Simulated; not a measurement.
**C4H5N: geometry and vibrations**

The task is to find a stationary geometry of C4H5N, check the end point by its vibrations and derive ideal-gas thermochemistry.

Program: an electronic-structure code, Gaussian basis. Level of theory: RKS PBE0-D4/def2-TZVP. These are calculated values, not measurements.

Levels to be run: relaxation at PBE0-D4/def2-TZVP; harmonic vibrations at the same level.

1 further run of the same task is left out (set aside as unsound or not needed).

### 1 Where the work starts

SMILES `C/C=C\C#N`, 10 atoms, charge 0, spin multiplicity 1.

Atoms are counted from 1 here; the program's logs count them from 0.

Bond lengths: C1–C2 1.486 Å, C1–H6 1.090 Å, C1–H7 1.087 Å, C1–H8 1.090 Å, C2–C3 1.334 Å, C2–H9 1.082 Å, C3–C4 1.408 Å, C3–H10 1.082 Å, C4–N5 1.147 Å. Angles: C2–C1–H6 109.9°, C2–C1–H7 111.3°, C2–C1–H8 109.9°, H6–C1–H7 109.1°, H6–C1–H8 107.3°, H7–C1–H8 109.2°, C1–C2–C3 124.8°, C1–C2–H9 116.1°, C3–C2–H9 119.1°, C2–C3–C4 123.2°, C2–C3–H10 121.9°, C4–C3–H10 115.0°, C3–C4–N5 179.1°.

Coordinates:

```
C    -0.9244   -0.8084    0.4146
C     0.3974   -0.1806    0.6731
C     1.0023    0.6849   -0.1416
C     0.4475    1.1098   -1.3642
N     0.0067    1.4708   -2.3601
H    -1.6205   -0.5476    1.2122
H    -1.3366   -0.4844   -0.5380
H    -0.8258   -1.8942    0.4126
H     0.8852   -0.4623    1.5974
H     1.9681    1.1119    0.0942
```

The start is a GFN2-xTB geometry.

### 2 Geometry optimisation, PBE0-D4/def2-TZVP

in.yaml

```yaml
crystal:
  periodic: [false, false, false]
  atoms:
    - {symbol: C, position_ang: [-0.924380, -0.808350, 0.414590]}
    - {symbol: C, position_ang: [0.397360, -0.180560, 0.673080]}
    - {symbol: C, position_ang: [1.002330, 0.684860, -0.141650]}
    - {symbol: C, position_ang: [0.447460, 1.109820, -1.364190]}
    - {symbol: N, position_ang: [0.006730, 1.470800, -2.360140]}
    - {symbol: H, position_ang: [-1.620480, -0.547590, 1.212150]}
    - {symbol: H, position_ang: [-1.336560, -0.484370, -0.538030]}
    - {symbol: H, position_ang: [-0.825800, -1.894210, 0.412580]}
    - {symbol: H, position_ang: [0.885210, -0.462270, 1.597430]}
    - {symbol: H, position_ang: [1.968120, 1.111870, 0.094190]}
basis:
  gaussian: {orbitals: def2-TZVP}
hamiltonian: {xc: pbe0, dispersion: d4}
relax: {f_tol: 0.005, max_steps: 150}
```

The run is started by

```bash
> dft run in.yaml --threads 2 --pin off --events-out ev --progress --plain --max-ram 20480MiB --backend cuda --devices 0, --max-vram 18GiB
```

Further steps of the session: Force constants and modes.

Before running them: what should the planned runs give, taken together? Wanted: point group; shift from the start; total energy; dispersion term; dipole moment; lowest, highest wavenumber; zero-point energy.

**Answer**, as computed:

```
                  quantity            value
               point group               Cs
                     steps                6
shift from the start (rms)          0.019 Å
              total energy    -5713.7661 eV
           dispersion term         -149 meV
             dipole moment           4.31 D
lowest, highest wavenumber   157, 3207 cm⁻¹
         zero-point energy    49.8 kcal/mol
       entropy at 298.15 K  306.4 J/(mol K)
```

In words: The atoms moved 0.019 Å (rms) from the start; the bond that changed most is C3–C4, from 1.408 to 1.422 Å. All wavenumbers are real, so the end point is a minimum. The stiffest mode, 3207 cm⁻¹, is a C–H stretch, and 2 modes under 200 cm⁻¹ make the vibrational entropy uncertain. Harmonic hybrid wavenumbers usually lie a few per cent above measured fundamentals. The largest Mulliken charge, -0.34 e, sits on C1.

**Sources of the measured values.**

NIST CCCBDB Release 22 (SRD 101), experimental dipoles reports, for the gas of C4H5N: dipole moment 4.08 D.
